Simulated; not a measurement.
Chalcopyrite AgAlS2, band gap

Reference value: 3.6 eV (measured, temperature not stated, not corrected to a static lattice, direct or pseudo-direct at Γ; as tabulated in Ghosh et al. (2024), arXiv:2401.16805).

```csv
level (code),value (eV),cell (Å³/atom),difference (eV)
LDA,1.82,20.06,-1.78
PBEsol,1.82,20.68,-1.78
r²SCAN,2.51,21.23,-1.09
r²SCAN+rVV10,2.50,20.96,-1.10
dielectric-dependent PBEsol hybrid,3.01,20.68,-0.59
HSE06,3.11,20.68,-0.49
r²SCAN0,4.14,20.68,+0.54
```

Once the reference is moved by up to 0.25 eV (a margin picked here for doubts on the reference and the settings, and for temperature and zero-point motion) and values within 0.03 eV count as equal, the nearest can be HSE06 (-0.49 eV) or r²SCAN0 (+0.54 eV). By the same margin the farthest can be PBEsol (-1.78 eV) or LDA (-1.78 eV).

Density-functional gaps are differences of (generalised) Kohn–Sham levels of a static lattice; semilocal ones lie below quasiparticle gaps as a rule. Measured gaps hold zero-point and thermal shifts unless a correction is named. Spin–orbit coupling is included only where a level's name says +SOC; with heavier elements it mostly lowers gaps and can invert bands.  Values are at the level's own relaxed cell; dielectric-dependent PBEsol hybrid at the PBEsol cell; HSE06 at the PBEsol cell; r²SCAN0 at the PBEsol cell. Cutoffs and k meshes differ between the levels. The program's density-functional and Hartree–Fock values are scalar-relativistic unless marked +SOC, with PAW data made under PBE.

Differences are worked out from the printed values.

The program is a code for electronic structure.
